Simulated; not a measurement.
Results of r²SCAN (PAW) for fluorite CeO2.

Settings: plane-wave cutoff 500 eV, 10×10×10 k mesh, gaussian smearing 0.02 eV, no spin polarisation, scalar-relativistic PAW data made under PBE.

Cell (relaxed at this level):

CeO₂ has the cubic space group Fm-3m (No. 225), the fluorite structure, Pearson symbol cF12. Lattice parameters: a = 5.4374 Å, b = 5.4374 Å, c = 5.4374 Å, α = 90.00°, β = 90.00°, γ = 90.00°. Ce on 4a is coordinated by 8 O at 2.354 Å (cubic). O on 8c is surrounded by 4 Ce at 2.354 Å (tetrahedral). (Neighbours: up to the widest gap in distance over summed covalent radii, below 1.35, at either atom; cation-cation and far metal-metal contacts left out.)
(The calculation used a cell of 3 atoms; values per cell refer to that cell.)

Question: Estimate the band gap that the calculation returns.

Answer: 
band gap: 2.23 eV (on the SCF k mesh)

Measured, for comparison: band gap 3 eV (temperature not stated, no zero-point or thermal correction, O 2p to Ce 4f, sources range from 3.00 to 3.20; as tabulated in Tran et al. (2019), arXiv:1908.01820).

Spin–orbit coupling is not included.

Static lattice: no zero-point or thermal effects.

It cost around 50 core-seconds (rough) of CPU time.
